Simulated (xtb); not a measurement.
xtb input (GFN2-xTB):

```bash
xtb mol.xyz --gfn 2 --sp --chrg 0 --uhf 1
```
mol.xyz:
```
8

O      0.48055385     1.23179566     0.07123776
C      0.08562762     0.07027235    -0.02389028
N      1.00626554    -0.92842649     0.11309204
C     -1.36042777    -0.31419675    -0.10205132
H     -1.96283413     0.55313497    -0.36202520
H     -1.50169577    -1.10859351    -0.83655991
H     -1.68137161    -0.70252237     0.86657569
H      1.90641279    -0.63385265    -0.27388722
```

Output:

```
-----------------------------------------------------------
     |                   =====================                   |
     |                           x T B                           |
     |                   =====================                   |
     |                         S. Grimme                         |
     |          Mulliken Center for Theoretical Chemistry        |
     |                    University of Bonn                     |
      -----------------------------------------------------------

   xtb is free software: you can redistribute it and/or modify it under
   the terms of the GNU Lesser General Public License as published by
   the Free Software Foundation, either version 3 of the License, or
   (at your option) any later version.

   xtb is distributed in the hope that it will be useful,
   but WITHOUT ANY WARRANTY; without even the implied warranty of
   MERCHANTABILITY or FITNESS FOR A PARTICULAR PURPOSE.  See the
   GNU Lesser General Public License for more details.

   Cite this work as:
   * C. Bannwarth, E. Caldeweyher, S. Ehlert, A. Hansen, P. Pracht,
     J. Seibert, S. Spicher, S. Grimme, WIREs Comput. Mol. Sci., 2020, 11,
     e01493. DOI: 10.1002/wcms.1493

   for GFN2-xTB:
   * C. Bannwarth, S. Ehlert and S. Grimme., J. Chem. Theory Comput., 2019,
     15, 1652-1671. DOI: 10.1021/acs.jctc.8b01176
   for GFN1-xTB:
   * S. Grimme, C. Bannwarth, P. Shushkov, J. Chem. Theory Comput., 2017,
     13, 1989-2009. DOI: 10.1021/acs.jctc.7b00118
   for GFN0-xTB:
   * P. Pracht, E. Caldeweyher, S. Ehlert, S. Grimme, ChemRxiv, 2019, preprint.
     DOI: 10.26434/chemrxiv.8326202.v1
   for GFN-FF:
   * S. Spicher and S. Grimme, Angew. Chem. Int. Ed., 2020, 59, 15665-15673.
     DOI: 10.1002/anie.202004239

   for ALPB and GBSA implicit solvation:
   * S. Ehlert, M. Stahn, S. Spicher, S. Grimme, J. Chem. Theory Comput.,
     2021, 17, 4250-4261. DOI: 10.1021/acs.jctc.1c00471

   for ddCOSMO and CPCM-X implicit solvation:
   * M. Stahn, S. Ehlert, S. Grimme, J. Phys. Chem. A,
     2023, XX, XXXX-XXXX. DOI: 10.1021/acs.jpca.3c04382

   for DFT-D4:
   * E. Caldeweyher, C. Bannwarth and S. Grimme, J. Chem. Phys., 2017,
     147, 034112. DOI: 10.1063/1.4993215
   * E. Caldeweyher, S. Ehlert, A. Hansen, H. Neugebauer, S. Spicher,
     C. Bannwarth and S. Grimme, J. Chem. Phys., 2019, 150, 154122.
     DOI: 10.1063/1.5090222
   * E. Caldeweyher, J.-M. Mewes, S. Ehlert and S. Grimme, Phys. Chem. Chem. Phys.
     2020, 22, 8499-8512. DOI: 10.1039/D0CP00502A

   for sTDA-xTB:
   * S. Grimme and C. Bannwarth, J. Chem. Phys., 2016, 145, 054103.
     DOI: 10.1063/1.4959605

   in the mass-spec context:
   * V. Asgeirsson, C. Bauer and S. Grimme, Chem. Sci., 2017, 8, 4879.
[...]
 SCC setup                      ...        0 min,  0.000 sec (  2.309%)
 Dispersion                     ...        0 min,  0.000 sec (  0.901%)
 classical contributions        ...        0 min,  0.000 sec (  0.537%)
 integral evaluation            ...        0 min,  0.001 sec ( 12.484%)
 iterations                     ...        0 min,  0.004 sec ( 58.187%)
 molecular gradient             ...        0 min,  0.002 sec ( 22.547%)
 printout                       ...        0 min,  0.000 sec (  2.660%)

         :::::::::::::::::::::::::::::::::::::::::::::::::::::
         ::                     SUMMARY                     ::
         :::::::::::::::::::::::::::::::::::::::::::::::::::::
         :: total energy             -13.211760891191 Eh    ::
         :: gradient norm              0.053306929417 Eh/a0 ::
         :: HOMO-LUMO gap              4.824852184796 eV    ::
         ::.................................................::
         :: SCC energy               -13.347927624340 Eh    ::
         :: -> isotropic ES            0.029672323677 Eh    ::
         :: -> anisotropic ES         -0.000167719334 Eh    ::
         :: -> anisotropic XC          0.007482443728 Eh    ::
         :: -> dispersion             -0.002980161408 Eh    ::
         :: repulsion energy           0.136166733149 Eh    ::
         :: add. restraining           0.000000000000 Eh    ::
         :: total charge               0.000000000000 e     ::
         :::::::::::::::::::::::::::::::::::::::::::::::::::::

           -------------------------------------------------
          |                Property Printout                |
           -------------------------------------------------

    * Orbital Energies and Occupations

         #    Occupation            Energy/Eh            Energy/eV
      -------------------------------------------------------------
         1        2.0000           -0.7347438             -19.9934
         2        2.0000           -0.6665275             -18.1371
         3        2.0000           -0.6440902             -17.5266
         4        2.0000           -0.5863521             -15.9555
         5        2.0000           -0.5704712             -15.5233
         6        2.0000           -0.5516283             -15.0106
         7        2.0000           -0.5408262             -14.7166
         8        2.0000           -0.4942986             -13.4505
         9        2.0000           -0.4916543             -13.3786
        10        2.0000           -0.4550436             -12.3824
Note: The following floating-point exceptions are signalling: IEEE_UNDERFLOW_FLAG IEEE_DENORMAL
normal termination of xtb
        11        1.8801           -0.4274740             -11.6322
        12        1.1199           -0.4236869             -11.5291 (HOMO)
        13                         -0.2463769              -6.7043 (LUMO)
        14                          0.0615154               1.6739
        15                          0.1430857               3.8936
        16                          0.1559758               4.2443
        17                          0.1726601               4.6983
        18                          0.1924625               5.2372
        19                          0.3038990               8.2695
        20                          0.5305390              14.4367
      -------------------------------------------------------------
                  HL-Gap            0.1773101 Eh            4.8249 eV
             Fermi-level           -0.3803062 Eh          -10.3487 eV

     #   Z          covCN         q      C6AA      α(0)
     1   8 O        0.860    -0.324    20.215     6.028
     2   6 C        2.742     0.303    21.853     7.654
     3   7 N        1.776    -0.276    27.979     7.833
     4   6 C        3.754    -0.136    23.185     6.866
     5   1 H        0.925     0.076     2.023     2.224
     6   1 H        0.924     0.078     1.997     2.210
     7   1 H        0.924     0.090     1.875     2.141
     8   1 H        0.859     0.189     1.166     1.691

 Mol. C6AA /au·bohr⁶  :        600.160486
 Mol. C8AA /au·bohr⁸  :      13037.340284
 Mol. α(0) /au        :         36.648347

Wiberg/Mayer (AO) data.
largest (>0.10) Wiberg bond orders for each atom

 ---------------------------------------------------------------------------
     #   Z sym  total        # sym  WBO       # sym  WBO       # sym  WBO
 ---------------------------------------------------------------------------
     1   8 O    2.040 --     2 C    1.581     3 N    0.376
     2   6 C    3.914 --     1 O    1.581     3 N    1.309     4 C    0.995
     3   7 N    2.666 --     2 C    1.309     8 H    0.929     1 O    0.376
     4   6 C    3.973 --     2 C    0.995     5 H    0.980     6 H    0.966
                             7 H    0.950
     5   1 H    0.994 --     4 C    0.980
     6   1 H    0.993 --     4 C    0.966
     7   1 H    0.990 --     4 C    0.950
     8   1 H    0.963 --     3 N    0.929
 ---------------------------------------------------------------------------

Topologies differ in total number of bonds
Writing topology from bond orders to xtbtopo.mol

molecular dipole:
                 x           y           z       tot (Debye)
 q only:       -0.530      -0.579      -0.215
   full:       -0.487      -0.501      -0.368       2.007
molecular quadrupole (traceless):
                xx          xy          yy          xz          yz          zz
 q only:        3.520      -0.340      -3.479      -0.750       0.165      -0.041
  q+dip:        4.520      -0.371      -4.933      -1.486       0.371       0.413
   full:        4.296      -0.376      -5.207      -1.449       0.510       0.911

           -------------------------------------------------
          | TOTAL ENERGY              -13.211760891191 Eh   |
          | GRADIENT NORM               0.053306929417 Eh/α |
          | HOMO-LUMO GAP               4.824852184796 eV   |
           -------------------------------------------------

------------------------------------------------------------------------
------------------------------------------------------------------------
 total:
 SCF:
```
